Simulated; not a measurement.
We consider antifluorite Mg₂Ge, described by r²SCANh (plane waves, PAW).

Numerical settings: plane-wave cutoff 520 eV, 8×8×8 k mesh, Fermi–Dirac smearing 0.01 eV, scalar-relativistic PAW data made under PBE.

Properties against volume:

```tsv
V (Å³/atom)	P (GPa)	direct gap at Γ (eV)	smallest gap on the k mesh (eV)
20.358	3.26	2.389	0.726
20.893	1.54	2.220	0.745
21.581	-0.36	2.012	0.768
21.965	-1.30	1.900	0.779
22.500	-2.48	1.748	0.794
```

The fundamental gap (0.76 eV at the equilibrium volume, on the SCF mesh) lies elsewhere than Γ–Γ.

Measured, for comparison: band gap 0.74 eV (temperature not stated, no zero-point or thermal correction, indirect, Γ–X; as tabulated in Ryu et al. (2019), arXiv:1905.06140).

Spin–orbit coupling is not included.
